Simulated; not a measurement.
# Al₂H₂ (singlet): one geometry, many settings at scale of all distances = 1.133

What do other methods and options give for Al₂H₂ (singlet) at this geometry, and how long do they take?

Computed with an electronic-structure code, Gaussian basis. Level: the settings change from run to run.

8 further runs of the same task are left out: 6 that didn't finish, 2 set aside as unsound or not needed.

### 1 The geometry

The geometry derives from a PBE0/def2-TZVP stationary point (not a proven minimum). All distances are scaled together.

4 atoms, charge 0, spin multiplicity 1.

Atoms are counted from 1 here; the program's logs count them from 0.

Bond lengths: Al1–H3 1.838 Å, Al2–H4 1.838 Å.

### 2 CCSD(T) on RHF/def2-mTZVP

in.yaml

```yaml
crystal:
  periodic: [false, false, false]
  atoms:
    - {symbol: Al, position_ang: [0.000000, -0.173920, 1.482405]}
    - {symbol: Al, position_ang: [0.000000, 0.173920, -1.482405]}
    - {symbol: H, position_ang: [0.000000, 1.296036, 2.586091]}
    - {symbol: H, position_ang: [0.000000, -1.296036, -2.586091]}
basis:
  gaussian: {orbitals: def2-mTZVP}
magnetization: {spin_polarized: false}
correlation: {method: ccsd_t, electrons: valence, diis_vectors: 4}
```

Started as:

```console
> dft run in.yaml --threads 1 --pin off --events-out ev --progress --plain --max-ram 2393MiB
```

The log of the run (excerpt; [...] marks lines left out):

```text
Functional definition: HF
  name "HF"
  cite "Fock, Z. Phys. 61, 126 (1930) doi:10.1007/BF01340294"
  parent pbe
[...]
458 factors; integrals over basis functions are off by at most 5.5e-4 eV
[...]
mean field -13194.74553330 eV, -484.8979546291 hartree, gradient 2.6e-6 eV, S^2 0.000000; 0 other end points of the search recorded, 0 dependent functions left out; unrestricted orbitals would lower it
10 core orbitals not correlated: weight in the atoms' cores, before any rotation towards them, 1.000 or more for the frozen orbitals, at most 0.000 for the correlated occupied ones
reference -13194.74553330 eV, -484.8979546291 hartree; 4, 4 occupied and 36, 36 virtual orbitals, 458 factors
second order -2.39056679 eV of doubles, -0.00000000 eV of singles
cycle   1  -2.97468246 eV  change   -5.8e-1 eV  update   9.5e-2
[...]
cycle  13  -3.37939143 eV  change   -1.3e-6 eV  update   5.0e-6
perturbative correction -0.10155651 eV, -0.0037321329 hartree
Total energy: -13198.22648124 eV, -485.0258771063 hartree
```

Wall time 0.54 s (1 thread of Arm Neoverse V1, shared host).

From the report: correlation -3.4809 eV; T1 0.026; largest double amplitude 0.17.

### 3 CISDTQ/STO-3G

in.yaml: that of step 2 with these lines changed.

```diff
@@ -8,4 +8,3 @@
 basis:
-  gaussian: {orbitals: def2-mTZVP}
-magnetization: {spin_polarized: false}
-correlation: {method: ccsd_t, electrons: valence, diis_vectors: 4}
+  gaussian: {orbitals: STO-3G}
+correlation: {active_space: {ras: {orbitals: [4, 0, 6], electrons: 8, max_holes: 4, max_particles: 4}, fixed_orbitals: true}}
```

Same command.

The log of the run:

```text
Functional definition: HF
  name "HF"
  cite "Fock, Z. Phys. 61, 126 (1930) doi:10.1007/BF01340294"
  parent pbe
  exchange = exact_x
  correlation = 0
207 factors; integrals over basis functions are off by at most 1.2e-4 eV
mean field evaluation 1: about -13031.0866 eV, gradient 1.7e1 eV
mean field evaluation 2: about -13031.1023 eV, gradient 1.7e1 eV
mean field evaluation 4: about -13033.2861 eV, gradient 6.2e-1 eV
mean field evaluation 8: about -13033.2854 eV, gradient 7.1e-6 eV
mean field -13033.28540543 eV, -478.9644043714 hartree, gradient 1.3e-6 eV, S^2 0.000000; 0 other end points of the search recorded, 0 dependent functions left out
reference -13033.28540543 eV, -478.9644043714 hartree; 14, 14 occupied and 6, 6 virtual orbitals, 207 factors
state -13035.95432473 eV, -479.0624853465 hartree
Total energy: -13035.95432473 eV, -479.0624853465 hartree
```

It took 0.66 s on 1 thread of Arm Neoverse V1, shared host.

From the report: 4,271 determinants.

### 4 MP2 on RHF/6-31G

in.yaml: that of step 3 with these lines changed.

```diff
@@ -8,3 +8,5 @@
 basis:
-  gaussian: {orbitals: STO-3G}
-correlation: {active_space: {ras: {orbitals: [4, 0, 6], electrons: 8, max_holes: 4, max_particles: 4}, fixed_orbitals: true}}
+  gaussian: {orbitals: 6-31G}
+magnetization: {spin_polarized: false}
+correlation: {method: mp2, electrons: outside_noble_gas}
+scf: {lower_state_search: light}
```

Launched as before.

The log of the run:

```text
Functional definition: HF
  name "HF"
  cite "Fock, Z. Phys. 61, 126 (1930) doi:10.1007/BF01340294"
  parent pbe
  exchange = exact_x
  correlation = 0
340 factors; integrals over basis functions are off by at most 1.5e-4 eV
mean field evaluation 1: about -13192.8229 eV, gradient 8.2e0 eV
mean field evaluation 2: about -13192.8240 eV, gradient 8.2e0 eV
mean field evaluation 4: about -13193.4285 eV, gradient 6.6e-1 eV
mean field evaluation 8: about -13193.4343 eV, gradient 3.8e-4 eV
mean field -13193.43431303 eV, -484.8497681730 hartree, gradient 2.1e-6 eV, S^2 0.000000; 0 other end points of the search recorded, 0 dependent functions left out; unrestricted orbitals would lower it
10 core orbitals not correlated: weight in the atoms' cores, before any rotation towards them, 1.000 or more for the frozen orbitals, at most 0.000 for the correlated occupied ones
reference -13193.43431303 eV, -484.8497681730 hartree; 4, 4 occupied and 16, 16 virtual orbitals, 340 factors
second order -1.81920218 eV of doubles, -0.00000000 eV of singles
Total energy: -13195.25351521 eV, -484.9166226200 hartree
```

It took 0.18 s on 1 thread of Arm Neoverse V1, shared host.

### 5 CCSDT on RHF/6-31G

in.yaml: that of step 4 with these lines changed.

```diff
@@ -8,5 +8,4 @@
 basis:
-  gaussian: {orbitals: 6-31G}
+  gaussian: {orbitals: 6-31G, fitting: {mean_field: def2-universal-jkfit}}
 magnetization: {spin_polarized: false}
-correlation: {method: mp2, electrons: outside_noble_gas}
-scf: {lower_state_search: light}
+correlation: {method: ccsdt, electrons: valence, diis_vectors: 2}
```

The command is unchanged.

The log of the run (excerpt; [...] marks lines left out):

```text
Functional definition: HF
  name "HF"
  cite "Fock, Z. Phys. 61, 126 (1930) doi:10.1007/BF01340294"
  parent pbe
[...]
292 factors; integrals over basis functions are off by at most 1.2e-1 eV
[...]
mean field -13193.43487660 eV, -484.8497888835 hartree, gradient 1.0e-6 eV, S^2 0.000000; 0 other end points of the search recorded, 0 dependent functions left out; unrestricted orbitals would lower it
[...]
10 core orbitals not correlated: weight in the atoms' cores, before any rotation towards them, 1.000 or more for the frozen orbitals, at most 0.000 for the correlated occupied ones
reference -13193.43487660 eV, -484.8497888835 hartree; 4, 4 occupied and 16, 16 virtual orbitals, 292 factors
second order -1.81734579 eV of doubles, -0.00000000 eV of singles
cycle   1  -2.36631815 eV  change   -5.5e-1 eV  update   9.8e-2
[...]
cycle  26  -2.86391363 eV  change    2.2e-7 eV  update   5.8e-7
Total energy: -13196.29879023 eV, -484.9550357683 hartree
```

Wall time 0.54 s (1 thread of Arm Neoverse V1, shared host).

From the report: correlation -2.8639 eV; T1 0.030; largest double amplitude 0.21.

### 6 CCSD/def2-mTZVP

in.yaml: that of step 5 with these lines changed.

```diff
@@ -8,4 +8,5 @@
 basis:
-  gaussian: {orbitals: 6-31G, fitting: {mean_field: def2-universal-jkfit}}
+  gaussian: {orbitals: def2-mTZVP}
 magnetization: {spin_polarized: false}
-correlation: {method: ccsdt, electrons: valence, diis_vectors: 2}
+hamiltonian: {xc: {name: B3LYP}, pseudopotentials: {relativity: none}}
+correlation: {method: ccsd, electrons: valence}
```

Launched as before.

The log of the run (excerpt; [...] marks lines left out):

```text
Functional definition: B3LYP
  name "B3LYP"
  cite "Stephens, Devlin, Chabalowski & Frisch, J. Phys. Chem. 98, 11623 (1994) doi:10.1021/j100096a001"
  cite "Becke, Phys. Rev. A 38, 3098 (1988) doi:10.1103/PhysRevA.38.3098"
  cite "Lee, Yang & Parr, Phys. Rev. B 37, 785 (1988) doi:10.1103/PhysRevB.37.785"
  cite "Vosko, Wilk & Nusair, Can. J. Phys. 58, 1200 (1980) doi:10.1139/p80-159"
[...]
458 factors; integrals over basis functions are off by at most 5.5e-4 eV
[...]
mean field -13224.95794961 eV, -486.0082404495 hartree, gradient 6.5e-7 eV, S^2 0.000000; 0 other end points of the search recorded, 0 dependent functions left out
10 core orbitals not correlated: weight in the atoms' cores, before any rotation towards them, 1.000 or more for the frozen orbitals, at most 0.000 for the correlated occupied ones
reference -13194.33343096 eV, -484.8828101473 hartree; 4, 4 occupied and 36, 36 virtual orbitals, 458 factors
second order -2.63340039 eV of doubles, -0.21498509 eV of singles
cycle   1  -3.32052628 eV  change   -4.8e-1 eV  update   8.8e-2
[...]
cycle  11  -3.65319064 eV  change    6.5e-7 eV  update   9.8e-6
Total energy: -13197.98662160 eV, -485.0170624270 hartree
```

Wall time 1.3 s (1 thread of Arm Neoverse V1, shared host).

From the report: correlation -3.6532 eV; T1 0.015; largest double amplitude 0.17. The orbitals are Kohn-Sham ones, so correlation energy and T1 don't compare with those on Hartree-Fock orbitals.

### 7 CISD/6-31G

in.yaml: that of step 6 with these lines changed.

```diff
@@ -8,5 +8,3 @@
 basis:
-  gaussian: {orbitals: def2-mTZVP}
-magnetization: {spin_polarized: false}
-hamiltonian: {xc: {name: B3LYP}, pseudopotentials: {relativity: none}}
-correlation: {method: ccsd, electrons: valence}
+  gaussian: {orbitals: 6-31G}
+correlation: {active_space: {ras: {orbitals: [14, 0, 16], electrons: 28, max_holes: 2, max_particles: 2}, fixed_orbitals: true}}
```

Launched as before.

The log of the run:

```text
Functional definition: HF
  name "HF"
  cite "Fock, Z. Phys. 61, 126 (1930) doi:10.1007/BF01340294"
  parent pbe
  exchange = exact_x
  correlation = 0
340 factors; integrals over basis functions are off by at most 1.5e-4 eV
mean field evaluation 1: about -13192.8229 eV, gradient 8.2e0 eV
mean field evaluation 2: about -13192.8240 eV, gradient 8.2e0 eV
mean field evaluation 4: about -13193.4285 eV, gradient 6.6e-1 eV
mean field evaluation 8: about -13193.4343 eV, gradient 3.8e-4 eV
mean field -13193.43431303 eV, -484.8497681730 hartree, gradient 2.1e-6 eV, S^2 0.000000; 0 other end points of the search recorded, 0 dependent functions left out
reference -13193.43431303 eV, -484.8497681730 hartree; 14, 14 occupied and 16, 16 virtual orbitals, 340 factors
state -13196.13679459 eV, -484.9490825386 hartree
Total energy: -13196.13679459 eV, -484.9490825386 hartree
```

Wall time 2.6 s (1 thread of Arm Neoverse V1, shared host).

From the report: 20,329 determinants.

### 8 All runs side by side

Where basis and cores are those of an earlier FCI/6-31G run (-13196.3043 eV), and the state is the same kind, the miss against it is given.

| level | correlated | functions | energy (eV) | from FCI (meV) | time |
| --- | --- | --- | --- | --- | --- |
| CCSD(T) on RHF/def2-mTZVP | valence | 50 | -13198.2265 |  | 0.54 s |
| CISDTQ/STO-3G | outside noble gas | 20 | -13035.9543 |  | 0.66 s |
| MP2 on RHF/6-31G | outside noble gas | 30 | -13195.2535 | 1050.8 | 0.18 s |
| CCSDT on RHF/6-31G | valence | 30 | -13196.2988 | 5.5 | 0.54 s |
| CCSD/def2-mTZVP (on B3LYP orbitals) | valence | 50 | -13197.9866 |  | 1.3 s |
| CISD/6-31G | all | 30 | -13196.1368 |  | 2.6 s |

### 9 Outcome

```
quantity                     value
    runs                         6
quickest  MP2 on RHF/6-31G, 0.18 s
 slowest         CISD/6-31G, 2.6 s
```

In words: Total energies in different bases, with other cores or another treatment of relativity can't be set against each other. CISD/6-31G took 14 times as long as MP2 on RHF/6-31G; the jobs differ in more than the method. Among the correlated runs with a miss given, it spans +6 to +1051 meV.
